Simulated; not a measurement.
Problem. C (diamond, Fd-3m) is relaxed with DFT-r²SCAN+D4 with PAW potentials. What lattice parameters of the conventional cell result?

Solution. a = 3.555 Å.

Problem. Is it a metal or does it have a gap at this level?

Solution. A gap of 4.37 eV, indirect.

Measured, for comparison: gap (eV) 5.48 [0 K or low temperature; as given in arXiv:1206.3780] against 4.37; a (Å) 3.553 [static lattice; 0 K; as given in Daniel Mejia-Rodriguez, S. B. Trickey, Physical review. B. (2018), arXiv:1807.09216] against 3.555. The calculation is for a static lattice.

The cell was relaxed with r²SCAN+D4 under the symmetry of its start.

Potentials: the later of the program's two PAW sets.
